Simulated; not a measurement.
B20 (FeSi-type) RuSi was calculated with PBEsol (plane waves, PAW).

Settings: plane-wave cutoff 500 eV, 8×8×8 k mesh, Fermi–Dirac smearing 0.05 eV, no spin polarisation, scalar-relativistic PAW data made under PBE.

Cell (relaxed at this level):

```cif
data_Ru4Si4
_chemical_formula_sum 'Si4 Ru4'
_space_group_name_H-M_alt 'P213'
_space_group_IT_number 198
_space_group_name_Hall 'P 2ac 2ab 3'
_cell_length_a 4.68976
_cell_length_b 4.68976
_cell_length_c 4.68976
_cell_angle_alpha 90.000
_cell_angle_beta 90.000
_cell_angle_gamma 90.000
loop_
_atom_site_label
_atom_site_type_symbol
_atom_site_symmetry_multiplicity
_atom_site_Wyckoff_symbol
_atom_site_fract_x
_atom_site_fract_y
_atom_site_fract_z
_atom_site_occupancy
Si1 Si 4 a 0.83828 0.83828 0.83828 1
Ru1 Ru 4 a 0.13094 0.13094 0.13094 1
```

Problem. Estimate the band gap that the calculation returns.

Solution. 
- band gap = 0.25 eV (on the SCF k mesh)

Measured, for comparison: band gap 0.28 ± 0.03 eV (temperature not stated, no zero-point or thermal correction, resistivity; middle of the range; as tabulated in Tomczak (2018), arXiv:1802.07220).

Spin–orbit coupling is not included.

The result took very roughly 70 core-seconds.

The program is a quantum-chemistry and plane-wave code.
